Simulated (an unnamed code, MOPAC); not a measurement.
Process, species as SMILES: N#C (CHN) [formonitrile] → N#[C] + H atom (the C-H bond breaks)

Wanted: bond dissociation energy (enthalpy at 298 K), in kcal/mol. Set-up: UHF or UKS for open shells; dispersion terms only where a functional's name holds one; spin-orbit terms left out; non-relativistic. Ab initio and DFT rows: single points at B3LYP-D3(BJ) geometries (unnamed code), with unscaled harmonic terms from B3LYP/6-31G* at its own minima. Semi-empirical rows: MOPAC heats of formation at their own minima for 298 K. A UHF reference is markedly spin-contaminated in at least one set, which strains HF and MP2.

```csv
species,coefficient,"E at HF/STO-3G (unnamed code), Eh","E at wB97M-V/def2-TZVPD (unnamed code), Eh","H(298 K) - E, kcal/mol","heat of formation at MNDO (MOPAC), kcal/mol"
C#N (CHN),-1,-91.67505,-93.43265,12.52,35.30
[C]#N,+1,-91.01949,-92.71931,5.16,126.35
H atom,+1,-0.46658,-0.49411,1.48,52.10
```

Measured values: Active Thermochemical Tables 1.112 (ions: stationary electron), as tabulated in the package chemicals; G2/97 table in ASE (Curtiss et al.); they hold spin-orbit and core effects, anharmonicity.  Value to compare with, the measured value: 126.1 kcal/mol. 1 Eh = 627.5095 kcal/mol.

**Question.** Work the quantity out at each level, and compare with the measured value.

**Answer.** 
- HF/STO-3G: the sum of coefficient times E is 0.18898 Eh, or 118.59 kcal/mol; the thermal terms add -5.88. Result: 112.7 kcal/mol. Its error against the measured value is -13.4 kcal/mol.
- wB97M-V/def2-TZVPD: the sum of coefficient times E is 0.21923 Eh, or 137.57 kcal/mol; the thermal terms add -5.88. Result: 131.7 kcal/mol. Its error against the measured value is 5.6 kcal/mol.
- MNDO: the sum of coefficient times heat of formation is 143.15 kcal/mol; it needs no thermal term. Its error against the measured value is 17.1 kcal/mol.
